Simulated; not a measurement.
# Al₂H₂ (triplet): correlated methods under varied settings at distance Al1–Al2 = 4.258 Å, part 2 of 2

Gaussian basis; the settings change from run to run.

## Step 8: CCSDT(Q)/6-31G

Contents of in.yaml:

```yaml
crystal:
  periodic: [false, false, false]
  atoms:
    - {symbol: Al, position_ang: [0.000000, 0.000000, 2.129000]}
    - {symbol: Al, position_ang: [0.000000, 0.000000, -2.129000]}
    - {symbol: H, position_ang: [0.000000, 0.000000, 3.703543]}
    - {symbol: H, position_ang: [0.000000, 0.000000, -3.703543]}
basis:
  gaussian: {orbitals: 6-31G}
magnetization: {spin_polarized: false, initial_magnetization: 2}
hamiltonian: {xc: {name: B3LYP}}
correlation: {method: ccsdt_q, electrons: outside_noble_gas}
```

The run is started by

```console
> dft run in.yaml --threads 1 --pin off --events-out ev --progress --plain --max-ram 2393MiB
```

Standard output:

```text
Functional definition: B3LYP
  name "B3LYP"
  cite "Stephens, Devlin, Chabalowski & Frisch, J. Phys. Chem. 98, 11623 (1994) doi:10.1021/j100096a001"
  cite "Becke, Phys. Rev. A 38, 3098 (1988) doi:10.1103/PhysRevA.38.3098"
  cite "Lee, Yang & Parr, Phys. Rev. B 37, 785 (1988) doi:10.1103/PhysRevB.37.785"
  cite "Vosko, Wilk & Nusair, Can. J. Phys. 58, 1200 (1980) doi:10.1139/p80-159"
  parameter a0 = 0.2
  parameter ax = 0.72
  parameter ac = 0.81
  exchange = (1 - a0 - ax)*slater_x + ax*b88_x + a0*exact_x
  correlation = (1 - ac)*vwn_rpa_c + ac*lyp_c
591 factors; integrals over basis functions are off by at most 6.1e-8 eV
mean field evaluation 1: about -13221.0115 eV, gradient 9.3e0 eV
mean field evaluation 2: about -13221.0380 eV, gradient 9.1e0 eV
mean field evaluation 4: about -13221.4614 eV, gradient 8.1e-1 eV
mean field evaluation 8: about -13221.4669 eV, gradient 8.9e-2 eV
mean field evaluation 16: about -13221.5019 eV, gradient 2.6e-1 eV
mean field evaluation 32: about -13221.4660 eV, gradient 2.8e-1 eV
mean field evaluation 64: about -13221.1641 eV, gradient 4.7e-1 eV
mean field evaluation 96: about -13221.5601 eV, gradient 4.4e-1 eV
mean field evaluation 128: about -13221.4658 eV, gradient 3.7e-1 eV
mean field -13221.55849470 eV, -485.8833127861 hartree, gradient 2.0e-6 eV, S^2 2.000000; 12 other end points of the search recorded, 0 dependent functions left out
mean field evaluation 160: about -13191.4899 eV, gradient 1.4e0 eV
mean field evaluation 192: about -13192.3364 eV, gradient 3.1e-2 eV
mean field evaluation 224: about -13192.3357 eV, gradient 5.8e-2 eV
mean field evaluation 256: about -13192.3372 eV, gradient 8.1e-2 eV
10 core orbitals not correlated: weight in the atoms' cores, before any rotation towards them, 1.000 or more for the frozen orbitals, at most 0.000 for the correlated occupied ones
reference -13191.77718698 eV, -484.7888699137 hartree; 5, 3 occupied and 15, 17 virtual orbitals, 591 factors
second order -1.47880766 eV of doubles, -0.26787717 eV of singles
cycle   1  -2.19535124 eV  change   -4.5e-1 eV  update   8.3e-2
cycle   2  -2.49785039 eV  change   -3.0e-1 eV  update   4.2e-2
cycle   3  -2.51654358 eV  change   -1.9e-2 eV  update   1.3e-2
cycle   4  -2.52200620 eV  change   -5.5e-3 eV  update   8.5e-3
cycle   5  -2.52419526 eV  change   -2.2e-3 eV  update   6.6e-3
cycle   6  -2.52408336 eV  change    1.1e-4 eV  update   6.4e-3
cycle   7  -2.52442387 eV  change   -3.4e-4 eV  update   6.3e-3
cycle   8  -2.52810680 eV  change   -3.7e-3 eV  update   6.3e-3
cycle   9  -2.54281107 eV  change   -1.5e-2 eV  update   6.1e-3
cycle  10  -2.54993839 eV  change   -7.1e-3 eV  update   5.7e-3
cycle  11  -2.55756891 eV  change   -7.6e-3 eV  update   5.0e-3
cycle  12  -2.57955796 eV  change   -2.2e-2 eV  update   3.8e-3
cycle  13  -2.56501397 eV  change    1.5e-2 eV  update   4.1e-3
cycle  14  -2.59033722 eV  change   -2.5e-2 eV  update   2.3e-3
cycle  15  -2.57860200 eV  change    1.2e-2 eV  update   4.7e-3
cycle  16  -2.57833891 eV  change    2.6e-4 eV  update   4.4e-4
cycle  17  -2.57880292 eV  change   -4.6e-4 eV  update   1.9e-4
cycle  18  -2.57808799 eV  change    7.1e-4 eV  update   1.8e-4
cycle  19  -2.57813249 eV  change   -4.4e-5 eV  update   7.0e-5
cycle  20  -2.57819587 eV  change   -6.3e-5 eV  update   3.2e-5
cycle  21  -2.57820199 eV  change   -6.1e-6 eV  update   1.4e-5
cycle  22  -2.57817568 eV  change    2.6e-5 eV  update   6.1e-6
cycle  23  -2.57818030 eV  change   -4.6e-6 eV  update   3.0e-6
cycle  24  -2.57817839 eV  change    1.9e-6 eV  update   1.3e-6
cycle  25  -2.57817815 eV  change    2.3e-7 eV  update   6.9e-7
cycle  26  -2.57817766 eV  change    5.0e-7 eV  update   4.2e-7
cycle  27  -2.57817785 eV  change   -2.0e-7 eV  update   2.4e-7
perturbative correction -0.01151645 eV, -0.0004232218 hartree
WARN: these amplitudes may be one of several solutions (largest doubles amplitude 0.62, level shift 0.00 eV)
Total energy: -13194.36688128 eV, -484.8840394240 hartree
```

Run time: 20 s. Hardware: 1 thread of Arm Neoverse N1, shared host.

From the report: correlation -2.5897 eV; T1 0.055; largest double amplitude 0.62. The orbitals are Kohn-Sham ones, so correlation energy and T1 don't compare with those on Hartree-Fock orbitals. The report flags that the cluster equations may have other roots.

## Step 9: CISDT/6-31G

Changes to in.yaml since step 8:

```diff
@@ -8,5 +8,5 @@
 basis:
-  gaussian: {orbitals: 6-31G}
+  gaussian: {orbitals: 6-31G, point_charges: [{charge: -0.50, position_ang: [4.426, 0.933, -0.126]}]}
 magnetization: {spin_polarized: false, initial_magnetization: 2}
-hamiltonian: {xc: {name: B3LYP}}
-correlation: {method: ccsdt_q, electrons: outside_noble_gas}
+correlation: {active_space: {ras: {orbitals: [3, 2, 15], electrons: 8, max_holes: 3, max_particles: 3}, fixed_orbitals: true}}
+output: {forces: true}
```

Launched as before.

Standard output:

```text
Functional definition: HF
  name "HF"
  cite "Fock, Z. Phys. 61, 126 (1930) doi:10.1007/BF01340294"
  parent pbe
  exchange = exact_x
  correlation = 0
340 factors; integrals over basis functions are off by at most 1.5e-4 eV
mean field evaluation 1: about -13190.6726 eV, gradient 5.6e0 eV
mean field evaluation 2: about -13190.6748 eV, gradient 5.6e0 eV
mean field evaluation 4: about -13191.2185 eV, gradient 7.4e-1 eV
mean field evaluation 8: about -13191.2201 eV, gradient 1.4e-2 eV
mean field evaluation 16: about -13192.4261 eV, gradient 3.1e-5 eV
mean field evaluation 32: about -13192.4245 eV, gradient 1.5e-1 eV
mean field evaluation 64: about -13192.4220 eV, gradient 9.1e-2 eV
mean field evaluation 96: about -13192.4379 eV, gradient 7.7e-1 eV
mean field -13192.42613785 eV, -484.8127184183 hartree, gradient 7.3e-7 eV, S^2 2.000000; 11 other end points of the search recorded, 0 dependent functions left out
reference -13192.42613785 eV, -484.8127184183 hartree; 15, 13 occupied and 15, 17 virtual orbitals, 340 factors
state -13194.44059929 eV, -484.8867485109 hartree
the calculation of the forces begins
Total energy: -13194.44059929 eV, -484.8867485109 hartree
Atom 0 at     0.000000     0.000000     2.129000 Å, force    -0.016005    -0.003374    -1.480686 eV/Å
Atom 1 at     0.000000     0.000000    -2.129000 Å, force    -0.021850    -0.004606     1.578714 eV/Å
Atom 2 at     0.000000     0.000000     3.703543 Å, force     0.036502     0.007695     1.262078 eV/Å
Atom 3 at     0.000000     0.000000    -3.703543 Å, force     0.046016     0.009700    -1.356230 eV/Å
Dipole moment:     0.159852     0.033697    -0.063212 e Å
```

Wall time 11 s (1 thread of Arm Neoverse N1, shared host).

From the report: 279,110 determinants.

## Step 10: CCSDT/6-31G

Contents of in.yaml:

```yaml
crystal:
  periodic: [false, false, false]
  atoms:
    - {symbol: Al, position_ang: [0.000000, 0.000000, 2.129000]}
    - {symbol: Al, position_ang: [0.000000, 0.000000, -2.129000]}
    - {symbol: H, position_ang: [0.000000, 0.000000, 3.703543]}
    - {symbol: H, position_ang: [0.000000, 0.000000, -3.703543]}
basis:
  gaussian: {orbitals: 6-31G}
magnetization: {spin_polarized: true, initial_magnetization: 2}
hamiltonian: {xc: {name: PBE0}}
correlation: {method: ccsdt, electrons: outside_noble_gas}
```

The command is unchanged.

Standard output:

```text
Functional definition: PBE0
  name "PBE0"
  cite "Adamo & Barone, J. Chem. Phys. 110, 6158 (1999) doi:10.1063/1.478522"
  cite "Perdew, Burke & Ernzerhof, Phys. Rev. Lett. 77, 3865 (1996) doi:10.1103/PhysRevLett.77.3865"
  parent pbe
  parameter a = 0.25
  parameter kappa = 0.804
  parameter beta = 0.06672455060314922
  exchange = (1 - a)*pbe_x(kappa = kappa, mu = beta*pi^2/3) + a*exact_x
  correlation = pbe_c(beta = beta)
591 factors; integrals over basis functions are off by at most 6.1e-8 eV
mean field evaluation 1: about -13213.4329 eV, gradient 5.8e0 eV
mean field evaluation 2: about -13213.4627 eV, gradient 5.7e0 eV
mean field evaluation 4: about -13213.7908 eV, gradient 3.3e-1 eV
mean field evaluation 8: about -13213.7924 eV, gradient 7.6e-3 eV
mean field evaluation 16: about -13213.7924 eV, gradient 2.6e-5 eV
mean field evaluation 32: about -13213.4329 eV, gradient 5.8e0 eV
mean field evaluation 64: about -13213.4081 eV, gradient 1.4e-5 eV
mean field evaluation 96: about -13213.8303 eV, gradient 9.3e-1 eV
mean field evaluation 128: about -13213.9627 eV, gradient 2.8e-1 eV
mean field -13213.96733063 eV, -485.6043426519 hartree, gradient 5.0e-6 eV, S^2 2.002317; 14 other end points of the search recorded, 0 dependent functions left out
10 core orbitals not correlated: weight in the atoms' cores, before any rotation towards them, 1.000 or more for the frozen orbitals, at most 0.000 for the correlated occupied ones
reference -13192.01630367 eV, -484.7976572900 hartree; 5, 3 occupied and 15, 17 virtual orbitals, 591 factors
second order -1.40502498 eV of doubles, -0.15467280 eV of singles
cycle   1  -1.98934339 eV  change   -4.3e-1 eV  update   7.8e-2
cycle   2  -2.27983792 eV  change   -2.9e-1 eV  update   3.9e-2
cycle   3  -2.29652478 eV  change   -1.7e-2 eV  update   1.2e-2
cycle   4  -2.30126830 eV  change   -4.7e-3 eV  update   7.5e-3
cycle   5  -2.30304122 eV  change   -1.8e-3 eV  update   6.0e-3
cycle   6  -2.30313917 eV  change   -9.8e-5 eV  update   5.9e-3
cycle   7  -2.30370510 eV  change   -5.7e-4 eV  update   5.8e-3
cycle   8  -2.30725498 eV  change   -3.5e-3 eV  update   5.8e-3
cycle   9  -2.32155783 eV  change   -1.4e-2 eV  update   5.6e-3
cycle  10  -2.33313383 eV  change   -1.2e-2 eV  update   5.1e-3
cycle  11  -2.33921787 eV  change   -6.1e-3 eV  update   4.5e-3
cycle  12  -2.35763495 eV  change   -1.8e-2 eV  update   3.3e-3
cycle  13  -2.34828818 eV  change    9.3e-3 eV  update   2.9e-3
cycle  14  -2.36471233 eV  change   -1.6e-2 eV  update   2.6e-3
cycle  15  -2.35869655 eV  change    6.0e-3 eV  update   2.6e-3
cycle  16  -2.35870516 eV  change   -8.6e-6 eV  update   3.0e-4
cycle  17  -2.35881192 eV  change   -1.1e-4 eV  update   1.4e-4
cycle  18  -2.35840230 eV  change    4.1e-4 eV  update   8.6e-5
cycle  19  -2.35855022 eV  change   -1.5e-4 eV  update   8.9e-5
cycle  20  -2.35858267 eV  change   -3.2e-5 eV  update   2.2e-5
cycle  21  -2.35858786 eV  change   -5.2e-6 eV  update   1.2e-5
cycle  22  -2.35858083 eV  change    7.0e-6 eV  update   5.0e-6
cycle  23  -2.35857986 eV  change    9.6e-7 eV  update   2.7e-6
cycle  24  -2.35857765 eV  change    2.2e-6 eV  update   1.5e-6
cycle  25  -2.35857666 eV  change    1.0e-6 eV  update   7.5e-7
cycle  26  -2.35857625 eV  change    4.1e-7 eV  update   4.0e-7
cycle  27  -2.35857625 eV  change   -5.1e-9 eV  update   2.2e-7
WARN: these amplitudes may be one of several solutions (largest doubles amplitude 0.63, level shift 0.00 eV)
Total energy: -13194.37487992 eV, -484.8843333686 hartree
```

It took 17 s on 1 thread of Arm Neoverse N1, shared host.

From the report: ⟨S²⟩ of the determinant 2.002 (pure triplet: 2.00); correlation -2.3586 eV; T1 0.060; largest double amplitude 0.63. The orbitals are Kohn-Sham ones, so correlation energy and T1 don't compare with those on Hartree-Fock orbitals. The report flags that the cluster equations may have other roots.

## Step 11: All runs side by side

Where basis and cores are those of an earlier FCI/6-31G run (-13194.4450 eV), and the state is the same kind, the miss against it is given. † marks a result that the program doubts.

```csv
level,correlated,functions,energy (eV),from FCI (meV),time
"NEVPT2(4,7)/6-31G (lowest root of an average)",outside noble gas,30,-13193.8898,,1.1 s
BCCD(T) on UHF/6-31G (relativity set),valence,30,-13215.9469,,7.5 s
"NEVPT4(SD)(4,7)/6-31G",outside noble gas,30,-13194.2658,179.1,5.5 s
MP2 on UHF/6-31G †,valence,30,-13193.5962,848.8,2.5 s
"CASCI(6,7)/6-31G †",,30,-13192.5355,1909.5,1.1 s
"NEVPT2(4,4)/6-31G (mean of several states)",all,30,-13192.9828,,5 s
CCSDT(Q)/6-31G (on B3LYP orbitals) †,outside noble gas,30,-13194.3669,78.1,20 s
CISDT/6-31G (beside a point charge),outside noble gas,30,-13194.4406,,11 s
CCSDT/6-31G (on PBE0 orbitals) †,outside noble gas,30,-13194.3749,70.1,17 s
```

## Step 12: Summary of results

What follows sums up all 2 parts.

| quantity | value |
| --- | --- |
| runs | 9 |
| quickest | CASCI(6,7)/6-31G †, 1.1 s |
| slowest | CCSDT(Q)/6-31G (on B3LYP orbitals) †, 20 s |

**Reading.** Total energies in different bases, with other cores or another treatment of relativity can't be set against each other. CCSDT(Q)/6-31G (on B3LYP orbitals) † took 19 times as long as CASCI(6,7)/6-31G †; the jobs differ in more than the method. Among the correlated runs with a miss given, it spans +70 to +849 meV. Hartree-Fock, CASSCF and CASCI lack dynamic correlation by design. Cores frozen from Kohn-Sham orbitals shift the total energy.
